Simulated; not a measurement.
# SiH4 (singlet): PBE, revPBE, r2SCAN, PBE0, B3LYP, wB97M-V, B2PLYP over a scan of the distance H1–H2 along a hydrogen transfer, 6-31G

How well do these functionals follow the top wave-function level for SiH4 (singlet) over a scan of the distance H1–H2 along a hydrogen transfer?

Program: an electronic-structure code, Gaussian basis. Level of theory: 6-31G, all electrons in the functionals, frozen cores in the correlation of double hybrids and RPA. These are calculated values, not measurements.

To be run: PBE, revPBE, r2SCAN, PBE0, B3LYP, wB97M-V, B2PLYP, at 0.693 Å; 0.745 Å; 0.792 Å; 0.840 Å; 0.887 Å; 0.934 Å; 0.981 Å; 1.029 Å; 1.076 Å (not every functional at every point).

11 further runs of the same task are left out: 1 that didn't finish, 10 set aside as unsound or not needed.

## 1. The system

The geometry derives from fragments relaxed apart (PBE0/def2-TZVP) and kept rigid, so it is no stationary point. A hydrogen atom is moved between rigid fragments.

5 atoms, charge 0, spin multiplicity 1.

Atoms are counted from 1 here; the program's logs count them from 0.

Bond lengths: H1–H2 0.745 Å, Si3–H4 1.526 Å, Si3–H5 1.526 Å. Angles: H4–Si3–H5 91.2°.

No dispersion term is added; wB97M-V holds VV10 nonlocal correlation. B3LYP takes the VWN-RPA correlation.

The geometry shown and the zero of energy belong to the point 0.745 Å. The yardstick, RCCSDTQ, and other wave-function levels (R restricted, U unrestricted, valence and pair active spaces) come from earlier runs.

## 2. PBE, 0.745 Å

The input, in.yaml:

```yaml
crystal:
  periodic: [false, false, false]
  atoms:
    - {symbol: H, position_ang: [-2.419885, 0.054876, 0.000000]}
    - {symbol: H, position_ang: [-1.674885, 0.054876, 0.000000]}
    - {symbol: Si, position_ang: [0.096115, 0.054876, 0.000000]}
    - {symbol: H, position_ang: [0.708296, -0.819409, 1.090012]}
    - {symbol: H, position_ang: [0.708296, -0.819409, -1.090012]}
basis:
  gaussian: {orbitals: 6-31G}
magnetization: {spin_polarized: true, initial_magnetization: 0}
hamiltonian: {xc: {name: PBE}}
output: {orbitals: {seedname: orbitals}}
```

Launch:

```
dft run in.yaml --threads 1 --pin off --events-out ev --progress --plain --max-ram 2393MiB
```

The log of the run (excerpt; [...] marks lines left out):

```text
Functional definition: PBE
  name "PBE"
  cite "Perdew, Burke & Ernzerhof, Phys. Rev. Lett. 77, 3865 (1996) doi:10.1103/PhysRevLett.77.3865"
  parent pbe
[...]
268 factors; integrals over basis functions are off by at most 9.2e-4 eV
[...]
mean field -7933.66338522 eV, -291.5567517765 hartree, gradient 8.5e-6 eV, S^2 0.000000; 1 other end points of the search recorded, 0 dependent functions left out
reference -7933.66341226 eV, -291.5567527705 hartree; 9, 9 occupied and 12, 12 virtual orbitals, 268 factors
Total energy: -7933.66341226 eV, -291.5567527705 hartree
```

Run time: 0.67 s. Hardware: 1 thread of Arm Neoverse V1, shared host.

From the report: ⟨S²⟩ of the determinant 0.000 (pure singlet: 0.00).

## 3. PBE, 0.792 Å

The input, in.yaml:

```yaml
crystal:
  periodic: [false, false, false]
  atoms:
    - {symbol: H, position_ang: [-2.421360, 0.054876, 0.000000]}
    - {symbol: H, position_ang: [-1.629360, 0.054876, 0.000000]}
    - {symbol: Si, position_ang: [0.094640, 0.054876, 0.000000]}
    - {symbol: H, position_ang: [0.706821, -0.819409, 1.090012]}
    - {symbol: H, position_ang: [0.706820, -0.819409, -1.090012]}
basis:
  gaussian: {orbitals: 6-31G}
magnetization: {spin_polarized: true, initial_magnetization: 0}
hamiltonian: {xc: {name: PBE}}
output: {orbitals: {seedname: orbitals}}
```

The command is unchanged.

The log of the run (excerpt; [...] marks lines left out):

```text
Functional definition: PBE
  name "PBE"
  cite "Perdew, Burke & Ernzerhof, Phys. Rev. Lett. 77, 3865 (1996) doi:10.1103/PhysRevLett.77.3865"
  parent pbe
[...]
268 factors; integrals over basis functions are off by at most 8.5e-4 eV
[...]
mean field -7933.64583091 eV, -291.5561066677 hartree, gradient 5.9e-6 eV, S^2 0.000000; 1 other end points of the search recorded, 0 dependent functions left out
reference -7933.64585828 eV, -291.5561076735 hartree; 9, 9 occupied and 12, 12 virtual orbitals, 268 factors
Total energy: -7933.64585828 eV, -291.5561076735 hartree
```

It took 0.69 s on 1 thread of Arm Neoverse V1, shared host.

From the report: ⟨S²⟩ of the determinant 0.000 (pure singlet: 0.00).

From 0.745 Å: +1.7 kJ/mol.

## 4. PBE, 0.840 Å

The input, in.yaml:

```yaml
crystal:
  periodic: [false, false, false]
  atoms:
    - {symbol: H, position_ang: [-2.422866, 0.054876, 0.000000]}
    - {symbol: H, position_ang: [-1.582866, 0.054876, 0.000000]}
    - {symbol: Si, position_ang: [0.093134, 0.054876, 0.000000]}
    - {symbol: H, position_ang: [0.705314, -0.819409, 1.090012]}
    - {symbol: H, position_ang: [0.705314, -0.819409, -1.090012]}
basis:
  gaussian: {orbitals: 6-31G}
magnetization: {spin_polarized: true, initial_magnetization: 0}
hamiltonian: {xc: {name: PBE}}
output: {orbitals: {seedname: orbitals}}
```

Same command.

The log of the run (excerpt; [...] marks lines left out):

```text
Functional definition: PBE
  name "PBE"
  cite "Perdew, Burke & Ernzerhof, Phys. Rev. Lett. 77, 3865 (1996) doi:10.1103/PhysRevLett.77.3865"
  parent pbe
[...]
268 factors; integrals over basis functions are off by at most 7.8e-4 eV
[...]
mean field -7933.57064068 eV, -291.5533434776 hartree, gradient 5.3e-6 eV, S^2 0.000000; 1 other end points of the search recorded, 0 dependent functions left out
reference -7933.57066835 eV, -291.5533444945 hartree; 9, 9 occupied and 12, 12 virtual orbitals, 268 factors
Total energy: -7933.57066835 eV, -291.5533444945 hartree
```

Run time: 0.72 s. Hardware: 1 thread of Arm Neoverse V1, shared host.

From the report: ⟨S²⟩ of the determinant 0.000 (pure singlet: 0.00).

From 0.745 Å: +8.9 kJ/mol.

## 5. PBE, 0.887 Å

The input, in.yaml:

```yaml
crystal:
  periodic: [false, false, false]
  atoms:
    - {symbol: H, position_ang: [-2.424341, 0.054876, 0.000000]}
    - {symbol: H, position_ang: [-1.537341, 0.054876, 0.000000]}
    - {symbol: Si, position_ang: [0.091659, 0.054876, 0.000000]}
    - {symbol: H, position_ang: [0.703839, -0.819409, 1.090012]}
    - {symbol: H, position_ang: [0.703839, -0.819409, -1.090012]}
basis:
  gaussian: {orbitals: 6-31G}
magnetization: {spin_polarized: true, initial_magnetization: 0}
hamiltonian: {xc: {name: PBE}}
output: {orbitals: {seedname: orbitals}}
```

Launched as before.

The log of the run (excerpt; [...] marks lines left out):

```text
Functional definition: PBE
  name "PBE"
  cite "Perdew, Burke & Ernzerhof, Phys. Rev. Lett. 77, 3865 (1996) doi:10.1103/PhysRevLett.77.3865"
  parent pbe
[...]
268 factors; integrals over basis functions are off by at most 7.1e-4 eV
[...]
mean field -7933.45526505 eV, -291.5491035015 hartree, gradient 5.3e-6 eV, S^2 0.000000; 1 other end points of the search recorded, 0 dependent functions left out
reference -7933.45529294 eV, -291.5491045265 hartree; 9, 9 occupied and 12, 12 virtual orbitals, 268 factors
Total energy: -7933.45529294 eV, -291.5491045265 hartree
```

It took 0.82 s on 1 thread of Arm Neoverse V1, shared host.

From the report: ⟨S²⟩ of the determinant 0.000 (pure singlet: 0.00).

From 0.745 Å: +20.1 kJ/mol.

## 6. revPBE, 0.745 Å

The input, in.yaml:

```yaml
crystal:
  periodic: [false, false, false]
  atoms:
    - {symbol: H, position_ang: [-2.419885, 0.054876, 0.000000]}
    - {symbol: H, position_ang: [-1.674885, 0.054876, 0.000000]}
    - {symbol: Si, position_ang: [0.096115, 0.054876, 0.000000]}
    - {symbol: H, position_ang: [0.708296, -0.819409, 1.090012]}
    - {symbol: H, position_ang: [0.708296, -0.819409, -1.090012]}
basis:
  gaussian: {orbitals: 6-31G}
magnetization: {spin_polarized: true, initial_magnetization: 0}
hamiltonian: {xc: {name: revPBE}}
```

Launched as before.

The log of the run (excerpt; [...] marks lines left out):

```text
Functional definition: revPBE
  name "revPBE"
  cite "Zhang & Yang, Phys. Rev. Lett. 80, 890 (1998) doi:10.1103/PhysRevLett.80.890"
  cite "Perdew, Burke & Ernzerhof, Phys. Rev. Lett. 77, 3865 (1996) doi:10.1103/PhysRevLett.77.3865"
[...]
268 factors; integrals over basis functions are off by at most 9.2e-4 eV
[...]
mean field -7936.53495682 eV, -291.6622800863 hartree, gradient 1.2e-5 eV, S^2 0.000000; 1 other end points of the search recorded, 0 dependent functions left out
reference -7936.53499034 eV, -291.6622813183 hartree; 9, 9 occupied and 12, 12 virtual orbitals, 268 factors
Total energy: -7936.53499034 eV, -291.6622813183 hartree
```

Run time: 0.66 s. Hardware: 1 thread of Arm Neoverse V1, shared host.

From the report: ⟨S²⟩ of the determinant 0.000 (pure singlet: 0.00).

## 7. revPBE, 0.792 Å

The input, in.yaml:

```yaml
crystal:
  periodic: [false, false, false]
  atoms:
    - {symbol: H, position_ang: [-2.421360, 0.054876, 0.000000]}
    - {symbol: H, position_ang: [-1.629360, 0.054876, 0.000000]}
    - {symbol: Si, position_ang: [0.094640, 0.054876, 0.000000]}
    - {symbol: H, position_ang: [0.706821, -0.819409, 1.090012]}
    - {symbol: H, position_ang: [0.706820, -0.819409, -1.090012]}
basis:
  gaussian: {orbitals: 6-31G}
magnetization: {spin_polarized: true, initial_magnetization: 0}
hamiltonian: {xc: {name: revPBE}}
```

The command is unchanged.

The log of the run (excerpt; [...] marks lines left out):

```text
Functional definition: revPBE
  name "revPBE"
  cite "Zhang & Yang, Phys. Rev. Lett. 80, 890 (1998) doi:10.1103/PhysRevLett.80.890"
  cite "Perdew, Burke & Ernzerhof, Phys. Rev. Lett. 77, 3865 (1996) doi:10.1103/PhysRevLett.77.3865"
[...]
268 factors; integrals over basis functions are off by at most 8.5e-4 eV
[...]
mean field -7936.50962294 eV, -291.6613490836 hartree, gradient 6.0e-6 eV, S^2 0.000000; 1 other end points of the search recorded, 0 dependent functions left out
reference -7936.50965687 eV, -291.6613503304 hartree; 9, 9 occupied and 12, 12 virtual orbitals, 268 factors
Total energy: -7936.50965687 eV, -291.6613503304 hartree
```

Run time: 0.69 s. Hardware: 1 thread of Arm Neoverse V1, shared host.

From the report: ⟨S²⟩ of the determinant 0.000 (pure singlet: 0.00).

From 0.745 Å: +2.4 kJ/mol.

## 8. revPBE, 0.840 Å

The input, in.yaml:

```yaml
crystal:
  periodic: [false, false, false]
  atoms:
    - {symbol: H, position_ang: [-2.422866, 0.054876, 0.000000]}
    - {symbol: H, position_ang: [-1.582866, 0.054876, 0.000000]}
    - {symbol: Si, position_ang: [0.093134, 0.054876, 0.000000]}
    - {symbol: H, position_ang: [0.705314, -0.819409, 1.090012]}
    - {symbol: H, position_ang: [0.705314, -0.819409, -1.090012]}
basis:
  gaussian: {orbitals: 6-31G}
magnetization: {spin_polarized: true, initial_magnetization: 0}
hamiltonian: {xc: {name: revPBE}}
```

Same command.

The log of the run (excerpt; [...] marks lines left out):

```text
Functional definition: revPBE
  name "revPBE"
  cite "Zhang & Yang, Phys. Rev. Lett. 80, 890 (1998) doi:10.1103/PhysRevLett.80.890"
  cite "Perdew, Burke & Ernzerhof, Phys. Rev. Lett. 77, 3865 (1996) doi:10.1103/PhysRevLett.77.3865"
[...]
268 factors; integrals over basis functions are off by at most 7.8e-4 eV
[...]
mean field -7936.42726807 eV, -291.6583225980 hartree, gradient 4.7e-6 eV, S^2 0.000000; 1 other end points of the search recorded, 0 dependent functions left out
reference -7936.42730240 eV, -291.6583238594 hartree; 9, 9 occupied and 12, 12 virtual orbitals, 268 factors
Total energy: -7936.42730240 eV, -291.6583238594 hartree
```

It took 0.69 s on 1 thread of Arm Neoverse V1, shared host.

From the report: ⟨S²⟩ of the determinant 0.000 (pure singlet: 0.00).

From 0.745 Å: +10.4 kJ/mol.

## 9. revPBE, 0.887 Å

The input, in.yaml:

```yaml
crystal:
  periodic: [false, false, false]
  atoms:
    - {symbol: H, position_ang: [-2.424341, 0.054876, 0.000000]}
    - {symbol: H, position_ang: [-1.537341, 0.054876, 0.000000]}
    - {symbol: Si, position_ang: [0.091659, 0.054876, 0.000000]}
    - {symbol: H, position_ang: [0.703839, -0.819409, 1.090012]}
    - {symbol: H, position_ang: [0.703839, -0.819409, -1.090012]}
basis:
  gaussian: {orbitals: 6-31G}
magnetization: {spin_polarized: true, initial_magnetization: 0}
hamiltonian: {xc: {name: revPBE}}
```

Same command.

The log of the run (excerpt; [...] marks lines left out):

```text
Functional definition: revPBE
  name "revPBE"
  cite "Zhang & Yang, Phys. Rev. Lett. 80, 890 (1998) doi:10.1103/PhysRevLett.80.890"
  cite "Perdew, Burke & Ernzerhof, Phys. Rev. Lett. 77, 3865 (1996) doi:10.1103/PhysRevLett.77.3865"
[...]
268 factors; integrals over basis functions are off by at most 7.1e-4 eV
[...]
mean field -7936.30563557 eV, -291.6538526861 hartree, gradient 8.4e-6 eV, S^2 0.000000; 1 other end points of the search recorded, 0 dependent functions left out
reference -7936.30567021 eV, -291.6538539589 hartree; 9, 9 occupied and 12, 12 virtual orbitals, 268 factors
Total energy: -7936.30567021 eV, -291.6538539589 hartree
```

It took 0.78 s on 1 thread of Arm Neoverse V1, shared host.

From the report: ⟨S²⟩ of the determinant 0.000 (pure singlet: 0.00).

From 0.745 Å: +22.1 kJ/mol.

## 10. r2SCAN, 0.745 Å

The input, in.yaml:

```yaml
crystal:
  periodic: [false, false, false]
  atoms:
    - {symbol: H, position_ang: [-2.419885, 0.054876, 0.000000]}
    - {symbol: H, position_ang: [-1.674885, 0.054876, 0.000000]}
    - {symbol: Si, position_ang: [0.096115, 0.054876, 0.000000]}
    - {symbol: H, position_ang: [0.708296, -0.819409, 1.090012]}
    - {symbol: H, position_ang: [0.708296, -0.819409, -1.090012]}
basis:
  gaussian: {orbitals: 6-31G}
magnetization: {spin_polarized: true, initial_magnetization: 0}
hamiltonian: {xc: {name: r2SCAN}}
output: {forces: true}
```

The command is unchanged.

The log of the run (excerpt; [...] marks lines left out):

```text
Functional definition: r2SCAN
  name "r2SCAN"
  cite "Furness, Kaplan, Ning, Perdew & Sun, J. Phys. Chem. Lett. 11, 8208 (2020) doi:10.1021/acs.jpclett.0c02405"
  cite "Furness, Kaplan, Ning, Perdew & Sun, J. Phys. Chem. Lett. 11, 9248 (2020) doi:10.1021/acs.jpclett.0c03077"
  parent r2scan
[...]
268 factors; integrals over basis functions are off by at most 9.2e-4 eV
[...]
Atom 1 at    -1.674885     0.054876     0.000000 Å, force     0.130141     0.186918     0.000000 eV/Å
Atom 2 at     0.096115     0.054876     0.000000 Å, force     1.951636     1.235244     0.000000 eV/Å
Atom 3 at     0.708296    -0.819409     1.090012 Å, force    -0.235917    -0.453076     0.444683 eV/Å
Atom 4 at     0.708296    -0.819409    -1.090012 Å, force    -0.235917    -0.453076    -0.444683 eV/Å
Dipole moment:    -0.156586    -0.154598    -0.000000 e Å
```

Run time: 3.1 s. Hardware: 1 thread of Arm Neoverse V1, shared host.

From the report: ⟨S²⟩ of the determinant 0.089 (pure singlet: 0.00).

## 11. r2SCAN, 0.792 Å

The input, in.yaml:

```yaml
crystal:
  periodic: [false, false, false]
  atoms:
    - {symbol: H, position_ang: [-2.421360, 0.054876, 0.000000]}
    - {symbol: H, position_ang: [-1.629360, 0.054876, 0.000000]}
    - {symbol: Si, position_ang: [0.094640, 0.054876, 0.000000]}
    - {symbol: H, position_ang: [0.706821, -0.819409, 1.090012]}
    - {symbol: H, position_ang: [0.706820, -0.819409, -1.090012]}
basis:
  gaussian: {orbitals: 6-31G}
magnetization: {spin_polarized: true, initial_magnetization: 0}
hamiltonian: {xc: {name: r2SCAN}}
```

Same command.

The log of the run (excerpt; [...] marks lines left out):

```text
Functional definition: r2SCAN
  name "r2SCAN"
  cite "Furness, Kaplan, Ning, Perdew & Sun, J. Phys. Chem. Lett. 11, 8208 (2020) doi:10.1021/acs.jpclett.0c02405"
  cite "Furness, Kaplan, Ning, Perdew & Sun, J. Phys. Chem. Lett. 11, 9248 (2020) doi:10.1021/acs.jpclett.0c03077"
  parent r2scan
[...]
268 factors; integrals over basis functions are off by at most 8.5e-4 eV
[...]
mean field -7937.00055314 eV, -291.6793904356 hartree, gradient 2.0e-5 eV, S^2 0.129380; 3 other end points of the search recorded, 0 dependent functions left out
reference -7937.00056263 eV, -291.6793907846 hartree; 9, 9 occupied and 12, 12 virtual orbitals, 268 factors
Total energy: -7937.00056263 eV, -291.6793907846 hartree
```

It took 2.3 s on 1 thread of Arm Neoverse V1, shared host.

From the report: ⟨S²⟩ of the determinant 0.129 (pure singlet: 0.00).

From 0.745 Å: +2.5 kJ/mol.

## 12. r2SCAN, 0.840 Å

The input, in.yaml:

```yaml
crystal:
  periodic: [false, false, false]
  atoms:
    - {symbol: H, position_ang: [-2.422866, 0.054876, 0.000000]}
    - {symbol: H, position_ang: [-1.582866, 0.054876, 0.000000]}
    - {symbol: Si, position_ang: [0.093134, 0.054876, 0.000000]}
    - {symbol: H, position_ang: [0.705314, -0.819409, 1.090012]}
    - {symbol: H, position_ang: [0.705314, -0.819409, -1.090012]}
basis:
  gaussian: {orbitals: 6-31G}
magnetization: {spin_polarized: true, initial_magnetization: 0}
hamiltonian: {xc: {name: r2SCAN}}
output: {forces: true}
```

Same command.

The log of the run:

```text
Functional definition: r2SCAN
  name "r2SCAN"
  cite "Furness, Kaplan, Ning, Perdew & Sun, J. Phys. Chem. Lett. 11, 8208 (2020) doi:10.1021/acs.jpclett.0c02405"
  cite "Furness, Kaplan, Ning, Perdew & Sun, J. Phys. Chem. Lett. 11, 9248 (2020) doi:10.1021/acs.jpclett.0c03077"
  parent r2scan
  parameter k0 = 0.174
  parameter k1 = 0.065
  parameter a1 = 4.9479
  exchange = r2scan_x(k0 = k0, k1 = k1, a1 = a1)
  correlation = r2scan_c
268 factors; integrals over basis functions are off by at most 7.8e-4 eV
mean field evaluation 1: about -7936.7213 eV, gradient 4.5e0 eV
mean field evaluation 2: about -7936.8973 eV, gradient 1.4e0 eV
mean field evaluation 4: about -7936.9153 eV, gradient 3.4e-1 eV
mean field evaluation 8: about -7936.9091 eV, gradient 4.5e-3 eV
mean field evaluation 16: about -7936.9212 eV, gradient 2.1e-1 eV
mean field -7936.92197993 eV, -291.6765029234 hartree, gradient 9.4e-6 eV, S^2 0.192181; 3 other end points of the search recorded, 0 dependent functions left out
the calculation of the forces begins
reference -7936.92198948 eV, -291.6765032743 hartree; 9, 9 occupied and 12, 12 virtual orbitals, 268 factors
Total energy: -7936.92198948 eV, -291.6765032743 hartree
Atom 0 at    -2.422866     0.054876     0.000000 Å, force     0.325757    -0.563864     0.000000 eV/Å
Atom 1 at    -1.582866     0.054876     0.000000 Å, force    -2.052756     0.314062    -0.000000 eV/Å
Atom 2 at     0.093134     0.054876     0.000000 Å, force     2.283770     0.912245     0.000000 eV/Å
Atom 3 at     0.705314    -0.819409     1.090012 Å, force    -0.278386    -0.331222     0.439593 eV/Å
Atom 4 at     0.705314    -0.819409    -1.090012 Å, force    -0.278386    -0.331222    -0.439593 eV/Å
Dipole moment:    -0.138756    -0.121049     0.000000 e Å
```

Run time: 2.4 s. Hardware: 1 thread of Arm Neoverse V1, shared host.

From the report: ⟨S²⟩ of the determinant 0.192 (pure singlet: 0.00).

From 0.745 Å: +10.1 kJ/mol.

## 13. r2SCAN, 0.887 Å

The input, in.yaml:

```yaml
crystal:
  periodic: [false, false, false]
  atoms:
    - {symbol: H, position_ang: [-2.424341, 0.054876, 0.000000]}
    - {symbol: H, position_ang: [-1.537341, 0.054876, 0.000000]}
    - {symbol: Si, position_ang: [0.091659, 0.054876, 0.000000]}
    - {symbol: H, position_ang: [0.703839, -0.819409, 1.090012]}
    - {symbol: H, position_ang: [0.703839, -0.819409, -1.090012]}
basis:
  gaussian: {orbitals: 6-31G}
magnetization: {spin_polarized: true, initial_magnetization: 0}
hamiltonian: {xc: {name: r2SCAN}}
```

Launched as before.

The log of the run (excerpt; [...] marks lines left out):

```text
Functional definition: r2SCAN
  name "r2SCAN"
  cite "Furness, Kaplan, Ning, Perdew & Sun, J. Phys. Chem. Lett. 11, 8208 (2020) doi:10.1021/acs.jpclett.0c02405"
  cite "Furness, Kaplan, Ning, Perdew & Sun, J. Phys. Chem. Lett. 11, 9248 (2020) doi:10.1021/acs.jpclett.0c03077"
  parent r2scan
[...]
268 factors; integrals over basis functions are off by at most 7.1e-4 eV
[...]
mean field -7936.81126218 eV, -291.6724341211 hartree, gradient 1.1e-5 eV, S^2 0.272174; 3 other end points of the search recorded, 0 dependent functions left out
reference -7936.81127180 eV, -291.6724344746 hartree; 9, 9 occupied and 12, 12 virtual orbitals, 268 factors
Total energy: -7936.81127180 eV, -291.6724344746 hartree
```

Wall time 2.4 s (1 thread of Arm Neoverse V1, shared host).

From the report: ⟨S²⟩ of the determinant 0.272 (pure singlet: 0.00).

From 0.745 Å: +20.8 kJ/mol.

## 14. PBE0, 0.745 Å

The input, in.yaml:

```yaml
crystal:
  periodic: [false, false, false]
  atoms:
    - {symbol: H, position_ang: [-2.419885, 0.054876, 0.000000]}
    - {symbol: H, position_ang: [-1.674885, 0.054876, 0.000000]}
    - {symbol: Si, position_ang: [0.096115, 0.054876, 0.000000]}
    - {symbol: H, position_ang: [0.708296, -0.819409, 1.090012]}
    - {symbol: H, position_ang: [0.708296, -0.819409, -1.090012]}
basis:
  gaussian: {orbitals: 6-31G}
magnetization: {spin_polarized: true, initial_magnetization: 0}
hamiltonian: {xc: {name: PBE0}}
output: {forces: true, orbitals: {seedname: orbitals}}
```

Launched as before.

The log of the run (excerpt; [...] marks lines left out):

```text
Functional definition: PBE0
  name "PBE0"
  cite "Adamo & Barone, J. Chem. Phys. 110, 6158 (1999) doi:10.1063/1.478522"
  cite "Perdew, Burke & Ernzerhof, Phys. Rev. Lett. 77, 3865 (1996) doi:10.1103/PhysRevLett.77.3865"
  parent pbe
[...]
268 factors; integrals over basis functions are off by at most 9.2e-4 eV
[...]
Atom 1 at    -1.674885     0.054876     0.000000 Å, force    -0.151965     0.178439    -0.000000 eV/Å
Atom 2 at     0.096115     0.054876     0.000000 Å, force     2.019803     1.343072     0.000000 eV/Å
Atom 3 at     0.708296    -0.819409     1.090012 Å, force    -0.221221    -0.499537     0.454615 eV/Å
Atom 4 at     0.708296    -0.819409    -1.090012 Å, force    -0.221221    -0.499537    -0.454615 eV/Å
Dipole moment:    -0.153122    -0.162881    -0.000000 e Å
```

Wall time 0.9 s (1 thread of Arm Neoverse V1, shared host).

From the report: ⟨S²⟩ of the determinant 0.000 (pure singlet: 0.00).

(Part 1 of 3 ends here.)
